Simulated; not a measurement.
# AlH4 (doublet): PBE0, B3LYP, r2SCANh over a scan of the distance Al1–H4 along a hydrogen transfer, cc-pVDZ, part 2 of 3

Gaussian basis; cc-pVDZ, all electrons in the functionals. The steps go on from the part before.

### Step 11. B3LYP, 1.475 Å

in.yaml reads:

```yaml
crystal:
  periodic: [false, false, false]
  atoms:
    - {symbol: Al, position_ang: [-0.082133, 0.000000, 0.000000]}
    - {symbol: H, position_ang: [-0.875057, 1.373384, 0.000000]}
    - {symbol: H, position_ang: [-0.875057, -1.373384, 0.000000]}
    - {symbol: H, position_ang: [1.392867, 0.000000, 0.000000]}
    - {symbol: H, position_ang: [2.555867, 0.000000, 0.000000]}
basis:
  gaussian: {orbitals: cc-pVDZ}
magnetization: {spin_polarized: true, initial_magnetization: 1}
hamiltonian: {xc: {name: B3LYP}}
```

Launch:

```sh
dft run in.yaml --threads 1 --pin off --events-out ev --progress --plain --max-ram 2816MiB --backend cpu
```

Output, shortened:

```text
Functional definition: B3LYP
  name "B3LYP"
  cite "Stephens, Devlin, Chabalowski & Frisch, J. Phys. Chem. 98, 11623 (1994) doi:10.1021/j100096a001"
  cite "Becke, Phys. Rev. A 38, 3098 (1988) doi:10.1103/PhysRevA.38.3098"
  cite "Lee, Yang & Parr, Phys. Rev. B 37, 785 (1988) doi:10.1103/PhysRevB.37.785"
  cite "Vosko, Wilk & Nusair, Can. J. Phys. 58, 1200 (1980) doi:10.1139/p80-159"
[...]
354 factors; integrals over basis functions are off by at most 1.1e-3 eV
[...]
mean field -6658.86897410 eV, -244.7089212547 hartree, gradient 1.8e-5 eV, S^2 0.753693; 0 other end points of the search recorded, 0 dependent functions left out
reference -6658.86921769 eV, -244.7089302065 hartree; 9, 8 occupied and 29, 30 virtual orbitals, 354 factors
Total energy: -6658.86921769 eV, -244.7089302065 hartree
```

Run time: 1.1 s. Hardware: 1 thread of AMD EPYC 7R13, shared host.

From the report: ⟨S²⟩ of the determinant 0.754 (pure doublet: 0.75).

### Step 12. B3LYP, 1.586 Å

in.yaml reads:

```yaml
crystal:
  periodic: [false, false, false]
  atoms:
    - {symbol: Al, position_ang: [-0.085736, 0.000000, 0.000000]}
    - {symbol: H, position_ang: [-0.878659, 1.373384, 0.000000]}
    - {symbol: H, position_ang: [-0.878659, -1.373384, 0.000000]}
    - {symbol: H, position_ang: [1.500112, 0.000000, 0.000000]}
    - {symbol: H, position_ang: [2.552264, 0.000000, 0.000000]}
basis:
  gaussian: {orbitals: cc-pVDZ}
magnetization: {spin_polarized: true, initial_magnetization: 1}
hamiltonian: {xc: {name: B3LYP}}
```

The command is unchanged.

Output, shortened:

```text
Functional definition: B3LYP
  name "B3LYP"
  cite "Stephens, Devlin, Chabalowski & Frisch, J. Phys. Chem. 98, 11623 (1994) doi:10.1021/j100096a001"
  cite "Becke, Phys. Rev. A 38, 3098 (1988) doi:10.1103/PhysRevA.38.3098"
  cite "Lee, Yang & Parr, Phys. Rev. B 37, 785 (1988) doi:10.1103/PhysRevB.37.785"
  cite "Vosko, Wilk & Nusair, Can. J. Phys. 58, 1200 (1980) doi:10.1139/p80-159"
[...]
352 factors; integrals over basis functions are off by at most 1.0e-3 eV
[...]
mean field -6659.11674867 eV, -244.7180268021 hartree, gradient 2.5e-5 eV, S^2 0.754916; 1 other end points of the search recorded, 0 dependent functions left out
reference -6659.11699225 eV, -244.7180357537 hartree; 9, 8 occupied and 29, 30 virtual orbitals, 352 factors
Total energy: -6659.11699225 eV, -244.7180357537 hartree
```

Wall time 1.1 s (1 thread of AMD EPYC 7R13, shared host).

From the report: ⟨S²⟩ of the determinant 0.755 (pure doublet: 0.75).

### Step 13. B3LYP, 1.630 Å

in.yaml reads:

```yaml
crystal:
  periodic: [false, false, false]
  atoms:
    - {symbol: Al, position_ang: [-0.087171, 0.000000, 0.000000]}
    - {symbol: H, position_ang: [-0.880094, 1.373384, 0.000000]}
    - {symbol: H, position_ang: [-0.880094, -1.373384, 0.000000]}
    - {symbol: H, position_ang: [1.542829, 0.000000, 0.000000]}
    - {symbol: H, position_ang: [2.550829, 0.000000, 0.000000]}
basis:
  gaussian: {orbitals: cc-pVDZ}
magnetization: {spin_polarized: true, initial_magnetization: 1}
hamiltonian: {xc: {name: B3LYP}}
```

Same command.

Output, shortened:

```text
Functional definition: B3LYP
  name "B3LYP"
  cite "Stephens, Devlin, Chabalowski & Frisch, J. Phys. Chem. 98, 11623 (1994) doi:10.1021/j100096a001"
  cite "Becke, Phys. Rev. A 38, 3098 (1988) doi:10.1103/PhysRevA.38.3098"
  cite "Lee, Yang & Parr, Phys. Rev. B 37, 785 (1988) doi:10.1103/PhysRevB.37.785"
  cite "Vosko, Wilk & Nusair, Can. J. Phys. 58, 1200 (1980) doi:10.1139/p80-159"
[...]
352 factors; integrals over basis functions are off by at most 1.0e-3 eV
[...]
mean field -6659.19455169 eV, -244.7208860104 hartree, gradient 2.7e-5 eV, S^2 0.755201; 1 other end points of the search recorded, 0 dependent functions left out
reference -6659.19479444 eV, -244.7208949314 hartree; 9, 8 occupied and 29, 30 virtual orbitals, 352 factors
Total energy: -6659.19479444 eV, -244.7208949314 hartree
```

Wall time 1.1 s (1 thread of AMD EPYC 7R13, shared host).

From the report: ⟨S²⟩ of the determinant 0.755 (pure doublet: 0.75).

From 1.586 Å: -7.5 kJ/mol.

### Step 14. B3LYP, 1.674 Å

in.yaml reads:

```yaml
crystal:
  periodic: [false, false, false]
  atoms:
    - {symbol: Al, position_ang: [-0.088601, 0.000000, 0.000000]}
    - {symbol: H, position_ang: [-0.881524, 1.373384, 0.000000]}
    - {symbol: H, position_ang: [-0.881524, -1.373384, 0.000000]}
    - {symbol: H, position_ang: [1.585399, 0.000000, 0.000000]}
    - {symbol: H, position_ang: [2.549399, 0.000000, 0.000000]}
basis:
  gaussian: {orbitals: cc-pVDZ}
magnetization: {spin_polarized: true, initial_magnetization: 1}
hamiltonian: {xc: {name: B3LYP}}
```

Launched as before.

Output, shortened:

```text
Functional definition: B3LYP
  name "B3LYP"
  cite "Stephens, Devlin, Chabalowski & Frisch, J. Phys. Chem. 98, 11623 (1994) doi:10.1021/j100096a001"
  cite "Becke, Phys. Rev. A 38, 3098 (1988) doi:10.1103/PhysRevA.38.3098"
  cite "Lee, Yang & Parr, Phys. Rev. B 37, 785 (1988) doi:10.1103/PhysRevB.37.785"
  cite "Vosko, Wilk & Nusair, Can. J. Phys. 58, 1200 (1980) doi:10.1139/p80-159"
[...]
352 factors; integrals over basis functions are off by at most 1.0e-3 eV
[...]
mean field -6659.26611031 eV, -244.7235157414 hartree, gradient 2.6e-5 eV, S^2 0.755260; 1 other end points of the search recorded, 0 dependent functions left out
reference -6659.26635169 eV, -244.7235246118 hartree; 9, 8 occupied and 29, 30 virtual orbitals, 352 factors
Total energy: -6659.26635169 eV, -244.7235246118 hartree
```

Wall time 2 s (1 thread of AMD EPYC 7R13, shared host).

From the report: ⟨S²⟩ of the determinant 0.755 (pure doublet: 0.75).

From 1.586 Å: -14.4 kJ/mol.

### Step 15. B3LYP, 1.717 Å

in.yaml reads:

```yaml
crystal:
  periodic: [false, false, false]
  atoms:
    - {symbol: Al, position_ang: [-0.089998, 0.000000, 0.000000]}
    - {symbol: H, position_ang: [-0.882922, 1.373384, 0.000000]}
    - {symbol: H, position_ang: [-0.882922, -1.373384, 0.000000]}
    - {symbol: H, position_ang: [1.627002, 0.000000, 0.000000]}
    - {symbol: H, position_ang: [2.548002, 0.000000, 0.000000]}
basis:
  gaussian: {orbitals: cc-pVDZ}
magnetization: {spin_polarized: true, initial_magnetization: 1}
hamiltonian: {xc: {name: B3LYP}}
```

Same command.

Output, shortened:

```text
Functional definition: B3LYP
  name "B3LYP"
  cite "Stephens, Devlin, Chabalowski & Frisch, J. Phys. Chem. 98, 11623 (1994) doi:10.1021/j100096a001"
  cite "Becke, Phys. Rev. A 38, 3098 (1988) doi:10.1103/PhysRevA.38.3098"
  cite "Lee, Yang & Parr, Phys. Rev. B 37, 785 (1988) doi:10.1103/PhysRevB.37.785"
  cite "Vosko, Wilk & Nusair, Can. J. Phys. 58, 1200 (1980) doi:10.1139/p80-159"
[...]
352 factors; integrals over basis functions are off by at most 1.0e-3 eV
[...]
mean field -6659.33059388 eV, -244.7258854687 hartree, gradient 2.5e-5 eV, S^2 0.755076; 1 other end points of the search recorded, 0 dependent functions left out
reference -6659.33083347 eV, -244.7258942733 hartree; 9, 8 occupied and 29, 30 virtual orbitals, 352 factors
Total energy: -6659.33083347 eV, -244.7258942733 hartree
```

Run time: 2.4 s. Hardware: 1 thread of AMD EPYC 7R13, shared host.

From the report: ⟨S²⟩ of the determinant 0.755 (pure doublet: 0.75).

From 1.586 Å: -20.6 kJ/mol.

### Step 16. B3LYP, 1.761 Å

in.yaml reads:

```yaml
crystal:
  periodic: [false, false, false]
  atoms:
    - {symbol: Al, position_ang: [-0.091428, 0.000000, 0.000000]}
    - {symbol: H, position_ang: [-0.884352, 1.373384, 0.000000]}
    - {symbol: H, position_ang: [-0.884352, -1.373384, 0.000000]}
    - {symbol: H, position_ang: [1.669572, 0.000000, 0.000000]}
    - {symbol: H, position_ang: [2.546572, 0.000000, 0.000000]}
basis:
  gaussian: {orbitals: cc-pVDZ}
magnetization: {spin_polarized: true, initial_magnetization: 1}
hamiltonian: {xc: {name: B3LYP}}
```

The command is unchanged.

Output, shortened:

```text
Functional definition: B3LYP
  name "B3LYP"
  cite "Stephens, Devlin, Chabalowski & Frisch, J. Phys. Chem. 98, 11623 (1994) doi:10.1021/j100096a001"
  cite "Becke, Phys. Rev. A 38, 3098 (1988) doi:10.1103/PhysRevA.38.3098"
  cite "Lee, Yang & Parr, Phys. Rev. B 37, 785 (1988) doi:10.1103/PhysRevB.37.785"
  cite "Vosko, Wilk & Nusair, Can. J. Phys. 58, 1200 (1980) doi:10.1139/p80-159"
[...]
352 factors; integrals over basis functions are off by at most 1.0e-3 eV
[...]
mean field -6659.38815816 eV, -244.7280009168 hartree, gradient 2.3e-5 eV, S^2 0.754676; 1 other end points of the search recorded, 0 dependent functions left out
reference -6659.38839551 eV, -244.7280096393 hartree; 9, 8 occupied and 29, 30 virtual orbitals, 352 factors
Total energy: -6659.38839551 eV, -244.7280096393 hartree
```

Run time: 1 s. Hardware: 1 thread of AMD EPYC 7R13, shared host.

From the report: ⟨S²⟩ of the determinant 0.755 (pure doublet: 0.75).

From 1.586 Å: -26.2 kJ/mol.

### Step 17. B3LYP, 1.805 Å

in.yaml reads:

```yaml
crystal:
  periodic: [false, false, false]
  atoms:
    - {symbol: Al, position_ang: [-0.092858, 0.000000, 0.000000]}
    - {symbol: H, position_ang: [-0.885782, 1.373384, 0.000000]}
    - {symbol: H, position_ang: [-0.885782, -1.373384, 0.000000]}
    - {symbol: H, position_ang: [1.712142, 0.000000, 0.000000]}
    - {symbol: H, position_ang: [2.545142, 0.000000, 0.000000]}
basis:
  gaussian: {orbitals: cc-pVDZ}
magnetization: {spin_polarized: true, initial_magnetization: 1}
hamiltonian: {xc: {name: B3LYP}}
```

Same command.

Output, shortened:

```text
Functional definition: B3LYP
  name "B3LYP"
  cite "Stephens, Devlin, Chabalowski & Frisch, J. Phys. Chem. 98, 11623 (1994) doi:10.1021/j100096a001"
  cite "Becke, Phys. Rev. A 38, 3098 (1988) doi:10.1103/PhysRevA.38.3098"
  cite "Lee, Yang & Parr, Phys. Rev. B 37, 785 (1988) doi:10.1103/PhysRevB.37.785"
  cite "Vosko, Wilk & Nusair, Can. J. Phys. 58, 1200 (1980) doi:10.1139/p80-159"
[...]
352 factors; integrals over basis functions are off by at most 1.0e-3 eV
[...]
mean field -6659.43072704 eV, -244.7295652944 hartree, gradient 1.4e-5 eV, S^2 0.754140; 1 other end points of the search recorded, 0 dependent functions left out
reference -6659.43096182 eV, -244.7295739225 hartree; 9, 8 occupied and 29, 30 virtual orbitals, 352 factors
Total energy: -6659.43096182 eV, -244.7295739225 hartree
```

Run time: 1.4 s. Hardware: 1 thread of AMD EPYC 7R13, shared host.

From the report: ⟨S²⟩ of the determinant 0.754 (pure doublet: 0.75).

From 1.586 Å: -30.3 kJ/mol.

### Step 18. B3LYP, 1.849 Å

in.yaml reads:

```yaml
crystal:
  periodic: [false, false, false]
  atoms:
    - {symbol: Al, position_ang: [-0.094288, 0.000000, 0.000000]}
    - {symbol: H, position_ang: [-0.887212, 1.373384, 0.000000]}
    - {symbol: H, position_ang: [-0.887212, -1.373384, 0.000000]}
    - {symbol: H, position_ang: [1.754712, 0.000000, 0.000000]}
    - {symbol: H, position_ang: [2.543712, 0.000000, 0.000000]}
basis:
  gaussian: {orbitals: cc-pVDZ}
magnetization: {spin_polarized: true, initial_magnetization: 1}
hamiltonian: {xc: {name: B3LYP}}
```

Launched as before.

Output, shortened:

```text
Functional definition: B3LYP
  name "B3LYP"
  cite "Stephens, Devlin, Chabalowski & Frisch, J. Phys. Chem. 98, 11623 (1994) doi:10.1021/j100096a001"
  cite "Becke, Phys. Rev. A 38, 3098 (1988) doi:10.1103/PhysRevA.38.3098"
  cite "Lee, Yang & Parr, Phys. Rev. B 37, 785 (1988) doi:10.1103/PhysRevB.37.785"
  cite "Vosko, Wilk & Nusair, Can. J. Phys. 58, 1200 (1980) doi:10.1139/p80-159"
[...]
352 factors; integrals over basis functions are off by at most 1.0e-3 eV
[...]
mean field -6659.44778762 eV, -244.7301922591 hartree, gradient 2.7e-5 eV, S^2 0.753565; 1 other end points of the search recorded, 0 dependent functions left out
reference -6659.44801971 eV, -244.7302007885 hartree; 9, 8 occupied and 29, 30 virtual orbitals, 352 factors
Total energy: -6659.44801971 eV, -244.7302007885 hartree
```

Wall time 0.79 s (1 thread of AMD EPYC 7R13, shared host).

From the report: ⟨S²⟩ of the determinant 0.754 (pure doublet: 0.75).

From 1.586 Å: -31.9 kJ/mol.

### Step 19. B3LYP, 1.893 Å

in.yaml reads:

```yaml
crystal:
  periodic: [false, false, false]
  atoms:
    - {symbol: Al, position_ang: [-0.095718, 0.000000, 0.000000]}
    - {symbol: H, position_ang: [-0.888642, 1.373384, 0.000000]}
    - {symbol: H, position_ang: [-0.888642, -1.373384, 0.000000]}
    - {symbol: H, position_ang: [1.797282, 0.000000, 0.000000]}
    - {symbol: H, position_ang: [2.542282, 0.000000, 0.000000]}
basis:
  gaussian: {orbitals: cc-pVDZ}
magnetization: {spin_polarized: true, initial_magnetization: 1}
hamiltonian: {xc: {name: B3LYP}}
```

Launched as before.

Output, shortened:

```text
Functional definition: B3LYP
  name "B3LYP"
  cite "Stephens, Devlin, Chabalowski & Frisch, J. Phys. Chem. 98, 11623 (1994) doi:10.1021/j100096a001"
  cite "Becke, Phys. Rev. A 38, 3098 (1988) doi:10.1103/PhysRevA.38.3098"
  cite "Lee, Yang & Parr, Phys. Rev. B 37, 785 (1988) doi:10.1103/PhysRevB.37.785"
  cite "Vosko, Wilk & Nusair, Can. J. Phys. 58, 1200 (1980) doi:10.1139/p80-159"
[...]
350 factors; integrals over basis functions are off by at most 1.2e-3 eV
[...]
mean field -6659.42440941 eV, -244.7293331260 hartree, gradient 2.3e-5 eV, S^2 0.753032; 1 other end points of the search recorded, 0 dependent functions left out
reference -6659.42463902 eV, -244.7293415638 hartree; 9, 8 occupied and 29, 30 virtual orbitals, 350 factors
Total energy: -6659.42463902 eV, -244.7293415638 hartree
```

Run time: 0.76 s. Hardware: 1 thread of AMD EPYC 7R13, shared host.

From the report: ⟨S²⟩ of the determinant 0.753 (pure doublet: 0.75).

From 1.586 Å: -29.7 kJ/mol.

### Step 20. r2SCANh, 1.475 Å

in.yaml reads:

```yaml
crystal:
  periodic: [false, false, false]
  atoms:
    - {symbol: Al, position_ang: [-0.082133, 0.000000, 0.000000]}
    - {symbol: H, position_ang: [-0.875057, 1.373384, 0.000000]}
    - {symbol: H, position_ang: [-0.875057, -1.373384, 0.000000]}
    - {symbol: H, position_ang: [1.392867, 0.000000, 0.000000]}
    - {symbol: H, position_ang: [2.555867, 0.000000, 0.000000]}
basis:
  gaussian: {orbitals: cc-pVDZ}
magnetization: {spin_polarized: true, initial_magnetization: 1}
hamiltonian: {xc: {name: r2SCANh}}
```

Same command.

Output, shortened:

```text
Functional definition: r2SCANh
  name "r2SCANh"
  cite "Bursch, Neugebauer, Ehlert & Grimme, J. Chem. Phys. 156, 134105 (2022) doi:10.1063/5.0086040"
  cite "Furness, Kaplan, Ning, Perdew & Sun, J. Phys. Chem. Lett. 11, 8208 (2020) doi:10.1021/acs.jpclett.0c02405"
  cite "Furness, Kaplan, Ning, Perdew & Sun, J. Phys. Chem. Lett. 11, 9248 (2020) doi:10.1021/acs.jpclett.0c03077"
  parent r2scan
[...]
354 factors; integrals over basis functions are off by at most 1.1e-3 eV
[...]
mean field -6657.13909915 eV, -244.6453495230 hartree, gradient 4.2e-5 eV, S^2 0.755928; 0 other end points of the search recorded, 0 dependent functions left out
reference -6657.13911266 eV, -244.6453500194 hartree; 9, 8 occupied and 29, 30 virtual orbitals, 354 factors
Total energy: -6657.13911266 eV, -244.6453500194 hartree
```

It took 1.3 s on 1 thread of AMD EPYC 7R13, shared host.

From the report: ⟨S²⟩ of the determinant 0.756 (pure doublet: 0.75).

### Step 21. r2SCANh, 1.586 Å

in.yaml reads:

```yaml
crystal:
  periodic: [false, false, false]
  atoms:
    - {symbol: Al, position_ang: [-0.085736, 0.000000, 0.000000]}
    - {symbol: H, position_ang: [-0.878659, 1.373384, 0.000000]}
    - {symbol: H, position_ang: [-0.878659, -1.373384, 0.000000]}
    - {symbol: H, position_ang: [1.500112, 0.000000, 0.000000]}
    - {symbol: H, position_ang: [2.552264, 0.000000, 0.000000]}
basis:
  gaussian: {orbitals: cc-pVDZ}
magnetization: {spin_polarized: true, initial_magnetization: 1}
hamiltonian: {xc: {name: r2SCANh}}
```

Same command.

Output, shortened:

```text
Functional definition: r2SCANh
  name "r2SCANh"
  cite "Bursch, Neugebauer, Ehlert & Grimme, J. Chem. Phys. 156, 134105 (2022) doi:10.1063/5.0086040"
  cite "Furness, Kaplan, Ning, Perdew & Sun, J. Phys. Chem. Lett. 11, 8208 (2020) doi:10.1021/acs.jpclett.0c02405"
  cite "Furness, Kaplan, Ning, Perdew & Sun, J. Phys. Chem. Lett. 11, 9248 (2020) doi:10.1021/acs.jpclett.0c03077"
  parent r2scan
[...]
352 factors; integrals over basis functions are off by at most 1.0e-3 eV
[...]
mean field -6657.38242559 eV, -244.6542916045 hartree, gradient 5.6e-5 eV, S^2 0.758176; 1 other end points of the search recorded, 0 dependent functions left out
reference -6657.38243924 eV, -244.6542921062 hartree; 9, 8 occupied and 29, 30 virtual orbitals, 352 factors
Total energy: -6657.38243924 eV, -244.6542921062 hartree
```

It took 1.9 s on 1 thread of AMD EPYC 7R13, shared host.

From the report: ⟨S²⟩ of the determinant 0.758 (pure doublet: 0.75).

### Step 22. r2SCANh, 1.630 Å

in.yaml reads:

```yaml
crystal:
  periodic: [false, false, false]
  atoms:
    - {symbol: Al, position_ang: [-0.087171, 0.000000, 0.000000]}
    - {symbol: H, position_ang: [-0.880094, 1.373384, 0.000000]}
    - {symbol: H, position_ang: [-0.880094, -1.373384, 0.000000]}
    - {symbol: H, position_ang: [1.542829, 0.000000, 0.000000]}
    - {symbol: H, position_ang: [2.550829, 0.000000, 0.000000]}
basis:
  gaussian: {orbitals: cc-pVDZ}
magnetization: {spin_polarized: true, initial_magnetization: 1}
hamiltonian: {xc: {name: r2SCANh}}
```

The command is unchanged.

Output, shortened:

```text
Functional definition: r2SCANh
  name "r2SCANh"
  cite "Bursch, Neugebauer, Ehlert & Grimme, J. Chem. Phys. 156, 134105 (2022) doi:10.1063/5.0086040"
  cite "Furness, Kaplan, Ning, Perdew & Sun, J. Phys. Chem. Lett. 11, 8208 (2020) doi:10.1021/acs.jpclett.0c02405"
  cite "Furness, Kaplan, Ning, Perdew & Sun, J. Phys. Chem. Lett. 11, 9248 (2020) doi:10.1021/acs.jpclett.0c03077"
  parent r2scan
[...]
352 factors; integrals over basis functions are off by at most 1.0e-3 eV
[...]
mean field -6657.45887389 eV, -244.6571010277 hartree, gradient 6.0e-5 eV, S^2 0.758743; 1 other end points of the search recorded, 0 dependent functions left out
reference -6657.45888761 eV, -244.6571015318 hartree; 9, 8 occupied and 29, 30 virtual orbitals, 352 factors
Total energy: -6657.45888761 eV, -244.6571015318 hartree
```

Wall time 3.4 s (1 thread of AMD EPYC 7R13, shared host).

From the report: ⟨S²⟩ of the determinant 0.759 (pure doublet: 0.75).

From 1.586 Å: -7.4 kJ/mol.

### Step 23. r2SCANh, 1.674 Å

in.yaml reads:

```yaml
crystal:
  periodic: [false, false, false]
  atoms:
    - {symbol: Al, position_ang: [-0.088601, 0.000000, 0.000000]}
    - {symbol: H, position_ang: [-0.881524, 1.373384, 0.000000]}
    - {symbol: H, position_ang: [-0.881524, -1.373384, 0.000000]}
    - {symbol: H, position_ang: [1.585399, 0.000000, 0.000000]}
    - {symbol: H, position_ang: [2.549399, 0.000000, 0.000000]}
basis:
  gaussian: {orbitals: cc-pVDZ}
magnetization: {spin_polarized: true, initial_magnetization: 1}
hamiltonian: {xc: {name: r2SCANh}}
```

Same command.

Output, shortened:

```text
Functional definition: r2SCANh
  name "r2SCANh"
  cite "Bursch, Neugebauer, Ehlert & Grimme, J. Chem. Phys. 156, 134105 (2022) doi:10.1063/5.0086040"
  cite "Furness, Kaplan, Ning, Perdew & Sun, J. Phys. Chem. Lett. 11, 8208 (2020) doi:10.1021/acs.jpclett.0c02405"
  cite "Furness, Kaplan, Ning, Perdew & Sun, J. Phys. Chem. Lett. 11, 9248 (2020) doi:10.1021/acs.jpclett.0c03077"
  parent r2scan
[...]
352 factors; integrals over basis functions are off by at most 1.0e-3 eV
[...]
mean field -6657.52957159 eV, -244.6596991204 hartree, gradient 2.8e-5 eV, S^2 0.758920; 1 other end points of the search recorded, 0 dependent functions left out
reference -6657.52958537 eV, -244.6596996267 hartree; 9, 8 occupied and 29, 30 virtual orbitals, 352 factors
Total energy: -6657.52958537 eV, -244.6596996267 hartree
```

Wall time 2.7 s (1 thread of AMD EPYC 7R13, shared host).

From the report: ⟨S²⟩ of the determinant 0.759 (pure doublet: 0.75).

From 1.586 Å: -14.2 kJ/mol.

### Step 24. r2SCANh, 1.717 Å

in.yaml reads:

```yaml
crystal:
  periodic: [false, false, false]
  atoms:
    - {symbol: Al, position_ang: [-0.089998, 0.000000, 0.000000]}
    - {symbol: H, position_ang: [-0.882922, 1.373384, 0.000000]}
    - {symbol: H, position_ang: [-0.882922, -1.373384, 0.000000]}
    - {symbol: H, position_ang: [1.627002, 0.000000, 0.000000]}
    - {symbol: H, position_ang: [2.548002, 0.000000, 0.000000]}
basis:
  gaussian: {orbitals: cc-pVDZ}
magnetization: {spin_polarized: true, initial_magnetization: 1}
hamiltonian: {xc: {name: r2SCANh}}
```

Same command.

Output, shortened:

```text
Functional definition: r2SCANh
  name "r2SCANh"
  cite "Bursch, Neugebauer, Ehlert & Grimme, J. Chem. Phys. 156, 134105 (2022) doi:10.1063/5.0086040"
  cite "Furness, Kaplan, Ning, Perdew & Sun, J. Phys. Chem. Lett. 11, 8208 (2020) doi:10.1021/acs.jpclett.0c02405"
  cite "Furness, Kaplan, Ning, Perdew & Sun, J. Phys. Chem. Lett. 11, 9248 (2020) doi:10.1021/acs.jpclett.0c03077"
  parent r2scan
[...]
352 factors; integrals over basis functions are off by at most 1.0e-3 eV
[...]
mean field -6657.59363511 eV, -244.6620534114 hartree, gradient 1.1e-5 eV, S^2 0.758675; 1 other end points of the search recorded, 0 dependent functions left out
reference -6657.59364893 eV, -244.6620539193 hartree; 9, 8 occupied and 29, 30 virtual orbitals, 352 factors
Total energy: -6657.59364893 eV, -244.6620539193 hartree
```

Run time: 2.8 s. Hardware: 1 thread of AMD EPYC 7R13, shared host.

From the report: ⟨S²⟩ of the determinant 0.759 (pure doublet: 0.75).

From 1.586 Å: -20.4 kJ/mol.

(Part 2 of 3 ends here.)
